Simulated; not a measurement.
# BH₂O (doublet): PBE, BLYP, r2SCAN, B97M-V, PBE0, B3LYP, wB97M-V, B2PLYP over vertical spin and charge gaps, def2-QZVPP

How well do these functionals follow the top wave-function level for BH₂O (doublet) over vertical spin and charge gaps?

Computed with an electronic-structure code, Gaussian basis. Level: def2-QZVPP, all electrons in the functionals, frozen cores in the correlation of double hybrids and RPA.

To be run: PBE, BLYP, r2SCAN, B97M-V, PBE0, B3LYP, wB97M-V, B2PLYP, at charge 0, doublet; charge 0, quartet; charge 1, singlet; charge 1, triplet.

2 further runs of the same task are left out: 2 set aside as unsound or not needed.

**1. The system**

The geometry is a PBE0/def2-TZVP stationary point (not a proven minimum).

4 atoms, charge 0, spin multiplicity 2.

Atoms are counted from 1 here; the program's logs count them from 0.

Bond lengths: B1–O2 1.281 Å, B1–H3 1.211 Å, B1–H4 1.211 Å. Angles: O2–B1–H3 119.9°, O2–B1–H4 119.9°, H3–B1–H4 120.3°.

No dispersion term is added; B97M-V, wB97M-V hold VV10 nonlocal correlation. B3LYP takes the VWN-RPA correlation.

The geometry shown and the zero of energy belong to the point charge 0, doublet. The yardstick, UCCSD(T), and other wave-function levels (R restricted, U unrestricted, valence and pair active spaces) come from earlier runs.

**2. PBE, charge 0, doublet**

Contents of in.yaml:

```yaml
crystal:
  periodic: [false, false, false]
  atoms:
    - {symbol: B, position_ang: [0.000000, 0.000000, 0.668909]}
    - {symbol: O, position_ang: [0.000000, 0.000000, -0.612266]}
    - {symbol: H, position_ang: [0.000000, 1.050271, 1.272063]}
    - {symbol: H, position_ang: [0.000000, -1.050271, 1.272063]}
basis:
  gaussian: {orbitals: "def2-QZVPP.json"}
magnetization: {spin_polarized: true, initial_magnetization: 1}
hamiltonian: {xc: {name: PBE}}
output: {orbitals: {seedname: orbitals}}
```

On the command line:

```console
$ dft run in.yaml --threads 1 --pin off --events-out ev --progress --plain --max-ram 2393MiB
```

What it wrote (excerpt; [...] marks lines left out):

```text
Functional definition: PBE
  name "PBE"
  cite "Perdew, Burke & Ernzerhof, Phys. Rev. Lett. 77, 3865 (1996) doi:10.1103/PhysRevLett.77.3865"
  parent pbe
[...]
503 factors; their error is unknown
[...]
mean field -2752.93218603 eV, -101.1683918320 hartree, gradient 1.7e-5 eV, S^2 0.754726; 0 other end points of the search recorded, 0 dependent functions left out
reference -2752.93222342 eV, -101.1683932061 hartree; 8, 7 occupied and 166, 167 virtual orbitals, 503 factors
Total energy: -2752.93222342 eV, -101.1683932061 hartree
```

Run time: 2.6 s. Hardware: 1 thread of Arm Neoverse V1, shared host.

From the report: ⟨S²⟩ of the determinant 0.755 (pure doublet: 0.75).

**3. PBE, charge 0, quartet**

Edit in.yaml of step 2 so:

```diff
@@ -9,3 +9,3 @@
   gaussian: {orbitals: "def2-QZVPP.json"}
-magnetization: {spin_polarized: true, initial_magnetization: 1}
+magnetization: {spin_polarized: true, initial_magnetization: 3}
 hamiltonian: {xc: {name: PBE}}
```

Launched as before.

What it wrote (excerpt; [...] marks lines left out):

```text
Functional definition: PBE
  name "PBE"
  cite "Perdew, Burke & Ernzerhof, Phys. Rev. Lett. 77, 3865 (1996) doi:10.1103/PhysRevLett.77.3865"
  parent pbe
[...]
503 factors; their error is unknown
[...]
mean field -2746.29545767 eV, -100.9244965635 hartree, gradient 5.9e-6 eV, S^2 3.754981; 7 other end points of the search recorded, 0 dependent functions left out
reference -2746.29550424 eV, -100.9244982750 hartree; 9, 6 occupied and 165, 168 virtual orbitals, 503 factors
Total energy: -2746.29550424 eV, -100.9244982750 hartree
```

It took 10 s on 1 thread of Arm Neoverse V1, shared host.

From the report: ⟨S²⟩ of the determinant 3.755 (pure quartet: 3.75).

From charge 0, doublet: +640.3 kJ/mol.

**4. PBE, charge 1, singlet**

Edit in.yaml of step 3 so:

```diff
@@ -9,3 +9,4 @@
   gaussian: {orbitals: "def2-QZVPP.json"}
-magnetization: {spin_polarized: true, initial_magnetization: 3}
+total_charge: 1
+magnetization: {spin_polarized: true, initial_magnetization: 0}
 hamiltonian: {xc: {name: PBE}}
```

Same command.

What it wrote (excerpt; [...] marks lines left out):

```text
Functional definition: PBE
  name "PBE"
  cite "Perdew, Burke & Ernzerhof, Phys. Rev. Lett. 77, 3865 (1996) doi:10.1103/PhysRevLett.77.3865"
  parent pbe
[...]
503 factors; their error is unknown
[...]
mean field -2741.04109452 eV, -100.7314022792 hartree, gradient 5.8e-6 eV, S^2 0.000000; 6 other end points of the search recorded, 0 dependent functions left out
reference -2741.04112187 eV, -100.7314032842 hartree; 7, 7 occupied and 167, 167 virtual orbitals, 503 factors
Total energy: -2741.04112187 eV, -100.7314032842 hartree
```

Run time: 7 s. Hardware: 1 thread of Arm Neoverse V1, shared host.

From the report: ⟨S²⟩ of the determinant 0.000 (pure singlet: 0.00).

From charge 0, doublet: +1147.3 kJ/mol.

**5. PBE, charge 1, triplet**

Edit in.yaml of step 4 so:

```diff
@@ -10,3 +10,3 @@
 total_charge: 1
-magnetization: {spin_polarized: true, initial_magnetization: 0}
+magnetization: {spin_polarized: true, initial_magnetization: 2}
 hamiltonian: {xc: {name: PBE}}
```

Same command.

What it wrote (excerpt; [...] marks lines left out):

```text
Functional definition: PBE
  name "PBE"
  cite "Perdew, Burke & Ernzerhof, Phys. Rev. Lett. 77, 3865 (1996) doi:10.1103/PhysRevLett.77.3865"
  parent pbe
[...]
503 factors; their error is unknown
[...]
mean field -2739.59361137 eV, -100.6782082545 hartree, gradient 2.6e-5 eV, S^2 2.004840; 9 other end points of the search recorded, 0 dependent functions left out
reference -2739.59364130 eV, -100.6782093544 hartree; 8, 6 occupied and 166, 168 virtual orbitals, 503 factors
Total energy: -2739.59364130 eV, -100.6782093544 hartree
```

It took 12 s on 1 thread of Arm Neoverse V1, shared host.

From the report: ⟨S²⟩ of the determinant 2.005 (pure triplet: 2.00).

From charge 0, doublet: +1287.0 kJ/mol.

**6. BLYP, charge 0, doublet**

Edit in.yaml of step 5 so:

```diff
@@ -9,5 +9,3 @@
   gaussian: {orbitals: "def2-QZVPP.json"}
-total_charge: 1
-magnetization: {spin_polarized: true, initial_magnetization: 2}
-hamiltonian: {xc: {name: PBE}}
-output: {orbitals: {seedname: orbitals}}
+magnetization: {spin_polarized: true, initial_magnetization: 1}
+hamiltonian: {xc: {name: BLYP}}
```

The command is unchanged.

What it wrote (excerpt; [...] marks lines left out):

```text
Functional definition: BLYP
  name "BLYP"
  cite "Becke, Phys. Rev. A 38, 3098 (1988) doi:10.1103/PhysRevA.38.3098"
  cite "Lee, Yang & Parr, Phys. Rev. B 37, 785 (1988) doi:10.1103/PhysRevB.37.785"
[...]
503 factors; their error is unknown
[...]
mean field -2755.85943385 eV, -101.2759662056 hartree, gradient 1.3e-5 eV, S^2 0.754785; 0 other end points of the search recorded, 0 dependent functions left out
reference -2755.85970826 eV, -101.2759762898 hartree; 8, 7 occupied and 166, 167 virtual orbitals, 503 factors
Total energy: -2755.85970826 eV, -101.2759762898 hartree
```

Run time: 3 s. Hardware: 1 thread of Arm Neoverse V1, shared host.

From the report: ⟨S²⟩ of the determinant 0.755 (pure doublet: 0.75).

**7. BLYP, charge 0, quartet**

Edit in.yaml of step 6 so:

```diff
@@ -9,3 +9,3 @@
   gaussian: {orbitals: "def2-QZVPP.json"}
-magnetization: {spin_polarized: true, initial_magnetization: 1}
+magnetization: {spin_polarized: true, initial_magnetization: 3}
 hamiltonian: {xc: {name: BLYP}}
```

Same command.

What it wrote (excerpt; [...] marks lines left out):

```text
Functional definition: BLYP
  name "BLYP"
  cite "Becke, Phys. Rev. A 38, 3098 (1988) doi:10.1103/PhysRevA.38.3098"
  cite "Lee, Yang & Parr, Phys. Rev. B 37, 785 (1988) doi:10.1103/PhysRevB.37.785"
[...]
503 factors; their error is unknown
[...]
mean field -2749.08103370 eV, -101.0268645944 hartree, gradient 7.2e-6 eV, S^2 3.755167; 7 other end points of the search recorded, 0 dependent functions left out
reference -2749.08132428 eV, -101.0268752731 hartree; 9, 6 occupied and 165, 168 virtual orbitals, 503 factors
Total energy: -2749.08132428 eV, -101.0268752731 hartree
```

Run time: 12 s. Hardware: 1 thread of Arm Neoverse V1, shared host.

From the report: ⟨S²⟩ of the determinant 3.755 (pure quartet: 3.75).

From charge 0, doublet: +654.0 kJ/mol.

**8. BLYP, charge 1, singlet**

Edit in.yaml of step 7 so:

```diff
@@ -9,3 +9,4 @@
   gaussian: {orbitals: "def2-QZVPP.json"}
-magnetization: {spin_polarized: true, initial_magnetization: 3}
+total_charge: 1
+magnetization: {spin_polarized: true, initial_magnetization: 0}
 hamiltonian: {xc: {name: BLYP}}
```

Same command.

What it wrote (excerpt; [...] marks lines left out):

```text
Functional definition: BLYP
  name "BLYP"
  cite "Becke, Phys. Rev. A 38, 3098 (1988) doi:10.1103/PhysRevA.38.3098"
  cite "Lee, Yang & Parr, Phys. Rev. B 37, 785 (1988) doi:10.1103/PhysRevB.37.785"
[...]
503 factors; their error is unknown
[...]
mean field -2744.02135538 eV, -100.8409248458 hartree, gradient 2.2e-6 eV, S^2 0.000000; 6 other end points of the search recorded, 0 dependent functions left out
reference -2744.02157862 eV, -100.8409330496 hartree; 7, 7 occupied and 167, 167 virtual orbitals, 503 factors
Total energy: -2744.02157862 eV, -100.8409330496 hartree
```

Wall time 10 s (1 thread of Arm Neoverse V1, shared host); peak memory 0.26 GiB.

From the report: ⟨S²⟩ of the determinant 0.000 (pure singlet: 0.00).

From charge 0, doublet: +1142.2 kJ/mol.

**9. BLYP, charge 1, triplet**

Edit in.yaml of step 8 so:

```diff
@@ -10,3 +10,3 @@
 total_charge: 1
-magnetization: {spin_polarized: true, initial_magnetization: 0}
+magnetization: {spin_polarized: true, initial_magnetization: 2}
 hamiltonian: {xc: {name: BLYP}}
```

Same command.

What it wrote (excerpt; [...] marks lines left out):

```text
Functional definition: BLYP
  name "BLYP"
  cite "Becke, Phys. Rev. A 38, 3098 (1988) doi:10.1103/PhysRevA.38.3098"
  cite "Lee, Yang & Parr, Phys. Rev. B 37, 785 (1988) doi:10.1103/PhysRevB.37.785"
[...]
503 factors; their error is unknown
[...]
mean field -2742.60229516 eV, -100.7887753444 hartree, gradient 2.7e-5 eV, S^2 2.005331; 9 other end points of the search recorded, 0 dependent functions left out
reference -2742.60252793 eV, -100.7887838988 hartree; 8, 6 occupied and 166, 168 virtual orbitals, 503 factors
Total energy: -2742.60252793 eV, -100.7887838988 hartree
```

Run time: 15 s. Hardware: 1 thread of Arm Neoverse V1, shared host; peak memory 0.26 GiB.

From the report: ⟨S²⟩ of the determinant 2.005 (pure triplet: 2.00).

From charge 0, doublet: +1279.1 kJ/mol.

**10. r2SCAN, charge 0, doublet**

Edit in.yaml of step 9 so:

```diff
@@ -9,4 +9,3 @@
   gaussian: {orbitals: "def2-QZVPP.json"}
-total_charge: 1
-magnetization: {spin_polarized: true, initial_magnetization: 2}
-hamiltonian: {xc: {name: BLYP}}
+magnetization: {spin_polarized: true, initial_magnetization: 1}
+hamiltonian: {xc: {name: r2SCAN}}
```

Same command.

What it wrote (excerpt; [...] marks lines left out):

```text
Functional definition: r2SCAN
  name "r2SCAN"
  cite "Furness, Kaplan, Ning, Perdew & Sun, J. Phys. Chem. Lett. 11, 8208 (2020) doi:10.1021/acs.jpclett.0c02405"
  cite "Furness, Kaplan, Ning, Perdew & Sun, J. Phys. Chem. Lett. 11, 9248 (2020) doi:10.1021/acs.jpclett.0c03077"
  parent r2scan
[...]
503 factors; their error is unknown
[...]
mean field -2754.79883366 eV, -101.2369898675 hartree, gradient 7.8e-5 eV, S^2 0.760453; 0 other end points of the search recorded, 0 dependent functions left out
reference -2754.79884701 eV, -101.2369903579 hartree; 8, 7 occupied and 166, 167 virtual orbitals, 503 factors
Total energy: -2754.79884701 eV, -101.2369903579 hartree
```

Wall time 4.8 s (1 thread of Arm Neoverse V1, shared host).

From the report: ⟨S²⟩ of the determinant 0.760 (pure doublet: 0.75).

**11. r2SCAN, charge 0, quartet**

Edit in.yaml of step 10 so:

```diff
@@ -9,3 +9,3 @@
   gaussian: {orbitals: "def2-QZVPP.json"}
-magnetization: {spin_polarized: true, initial_magnetization: 1}
+magnetization: {spin_polarized: true, initial_magnetization: 3}
 hamiltonian: {xc: {name: r2SCAN}}
```

The command is unchanged.

What it wrote (excerpt; [...] marks lines left out):

```text
Functional definition: r2SCAN
  name "r2SCAN"
  cite "Furness, Kaplan, Ning, Perdew & Sun, J. Phys. Chem. Lett. 11, 8208 (2020) doi:10.1021/acs.jpclett.0c02405"
  cite "Furness, Kaplan, Ning, Perdew & Sun, J. Phys. Chem. Lett. 11, 9248 (2020) doi:10.1021/acs.jpclett.0c03077"
  parent r2scan
[...]
503 factors; their error is unknown
[...]
mean field -2748.32535105 eV, -100.9990937691 hartree, gradient 3.8e-5 eV, S^2 3.761667; 1 other end points of the search recorded, 0 dependent functions left out
reference -2748.32537048 eV, -100.9990944835 hartree; 9, 6 occupied and 165, 168 virtual orbitals, 503 factors
Total energy: -2748.32537048 eV, -100.9990944835 hartree
```

It took 6.5 s on 1 thread of Arm Neoverse V1, shared host.

From the report: ⟨S²⟩ of the determinant 3.762 (pure quartet: 3.75).

From charge 0, doublet: +624.6 kJ/mol.

**12. r2SCAN, charge 1, singlet**

Edit in.yaml of step 11 so:

```diff
@@ -9,3 +9,4 @@
   gaussian: {orbitals: "def2-QZVPP.json"}
-magnetization: {spin_polarized: true, initial_magnetization: 3}
+total_charge: 1
+magnetization: {spin_polarized: true, initial_magnetization: 0}
 hamiltonian: {xc: {name: r2SCAN}}
```

Launched as before.

What it wrote (excerpt; [...] marks lines left out):

```text
Functional definition: r2SCAN
  name "r2SCAN"
  cite "Furness, Kaplan, Ning, Perdew & Sun, J. Phys. Chem. Lett. 11, 8208 (2020) doi:10.1021/acs.jpclett.0c02405"
  cite "Furness, Kaplan, Ning, Perdew & Sun, J. Phys. Chem. Lett. 11, 9248 (2020) doi:10.1021/acs.jpclett.0c03077"
  parent r2scan
[...]
503 factors; their error is unknown
[...]
mean field -2742.56056096 eV, -100.7872416408 hartree, gradient 9.0e-6 eV, S^2 0.123322; 9 other end points of the search recorded, 0 dependent functions left out
reference -2742.56056978 eV, -100.7872419650 hartree; 7, 7 occupied and 167, 167 virtual orbitals, 503 factors
Total energy: -2742.56056978 eV, -100.7872419650 hartree
```

Run time: 40 s. Hardware: 1 thread of Arm Neoverse V1, shared host; peak memory 0.31 GiB.

From the report: ⟨S²⟩ of the determinant 0.123 (pure singlet: 0.00).

From charge 0, doublet: +1180.8 kJ/mol.

**13. r2SCAN, charge 1, triplet**

Edit in.yaml of step 12 so:

```diff
@@ -10,3 +10,3 @@
 total_charge: 1
-magnetization: {spin_polarized: true, initial_magnetization: 0}
+magnetization: {spin_polarized: true, initial_magnetization: 2}
 hamiltonian: {xc: {name: r2SCAN}}
```

Same command.

What it wrote (excerpt; [...] marks lines left out):

```text
Functional definition: r2SCAN
  name "r2SCAN"
  cite "Furness, Kaplan, Ning, Perdew & Sun, J. Phys. Chem. Lett. 11, 8208 (2020) doi:10.1021/acs.jpclett.0c02405"
  cite "Furness, Kaplan, Ning, Perdew & Sun, J. Phys. Chem. Lett. 11, 9248 (2020) doi:10.1021/acs.jpclett.0c03077"
  parent r2scan
[...]
503 factors; their error is unknown
[...]
mean field -2741.59477991 eV, -100.7517498419 hartree, gradient 1.9e-5 eV, S^2 2.011268; 4 other end points of the search recorded, 0 dependent functions left out
reference -2741.59478961 eV, -100.7517501985 hartree; 8, 6 occupied and 166, 168 virtual orbitals, 503 factors
Total energy: -2741.59478961 eV, -100.7517501985 hartree
```

It took 19 s on 1 thread of Arm Neoverse V1, shared host; peak memory 0.3 GiB.

From the report: ⟨S²⟩ of the determinant 2.011 (pure triplet: 2.00).

From charge 0, doublet: +1274.0 kJ/mol.

[end of part 1 of 3]
